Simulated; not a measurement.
## Ni: computed property card

Ni:
```
CELL_PARAMETERS angstrom
      0.00000     1.73178     1.73178
      1.73178     0.00000     1.73178
      1.73178     1.73178     0.00000
ATOMIC_POSITIONS crystal
  Ni 0.00000 0.00000 0.00000
```
The run is spin-polarised; directions of the spins, atom by atom: ↑.

Space group Fm-3m (No. 225), fcc (Cu type); conventional cell a = 3.464 Å, b = 3.464 Å, c = 3.464 Å, α = 90.00°, β = 90.00°, γ = 90.00°.

Method: DFT-PBEsol with PAW potentials. Geometry: relaxed at this level of theory. Other levels are named where they apply.

### Cell and energy

```json
{
  "volume_per_atom": "10.39 Å³",
  "density": "9.38 g/cm³"
}
```

### Electronic structure

```json
{
  "electronic_character": "metallic (no gap)",
  "Density of states at the Fermi level": "1.6 states/eV per atom (mean over ±0.08 eV)"
}
```

### Magnetism

```json
{
  "magnetic_order": "ferromagnetic",
  "net_moment": "0.63 μB per atom"
}
```

### Mechanics

```json
{
  "Bulk modulus (Birch–Murnaghan fit)": "2310 kbar",
  "Pressure derivative B′": "4.8",
  "Elastic constants (relaxed ions, GPa)": "C11 = 318, C12 = 185, C44 = 151",
  "mechanical_stability": "stable (all eigenvalues of C positive)",
  "hill_bulk_and_shear_moduli": "230 and 108 GPa",
  "Young's modulus": "281 GPa",
  "Poisson's ratio": "0.30",
  "debye_temperature_from_the_elastic_constants": "518 K"
}
```

Measured values beside these (the calculation is for a static lattice, so differences also hold thermal and zero-point effects unless the basis says static lattice):

| quantity | measured | PBEsol | basis and source |
|---|---|---|---|
| a (Å) | 3.508 | 3.464 | static lattice; 0 K; static lattice: zero-point anharmonic expansion removed; as given in Daniel Mejia-Rodriguez, S. B. Trickey, Physical review. B. (2018), arXiv:1807.09216 |
| B₀ (GPa) | 192 | 231 | static lattice; 0 K; 0 K value with the zero-point phonon effect removed; as given in Daniel Mejia-Rodriguez, S. B. Trickey, Physical review. B. (2018), arXiv:1807.09216 |
| C11 (GPa) | 261 | 318 | 0 K or low temperature; 0 K; low-temperature values given for 0 K; zero-point effects included; as given in Changle Li, Song Lu, Levente Vitos, Scripta Materialia (2021), arXiv:2102.01972 |
| C12 (GPa) | 151 | 185 | 0 K or low temperature; 0 K; low-temperature values given for 0 K; zero-point effects included; as given in Changle Li, Song Lu, Levente Vitos, Scripta Materialia (2021), arXiv:2102.01972 |
| C44 (GPa) | 132 | 151 | 0 K or low temperature; 0 K; low-temperature values given for 0 K; zero-point effects included; as given in Changle Li, Song Lu, Levente Vitos, Scripta Materialia (2021), arXiv:2102.01972 |

Symmetry was held in the PBEsol relaxation. Spin order of the final state: ferromagnetic, chosen from 3 collinear starts compared on coarse meshes (ties went to the first, and starts can fall back to one state), not a proven ground state. Textbook magnetic order: ferromagnetic. As this level gives no gap, shear constants depend on the k-mesh and smearing (Fermi–Dirac, 0.1 eV here). On the denser mesh and wider smearing of the elastic run this cell carries a stress of 0.3 GPa.

Potentials: the earlier of the program's two PAW sets. The files were generated under PBE; for other functionals the program regenerates the frozen cores, and for LDA and PBEsol the local potential too.
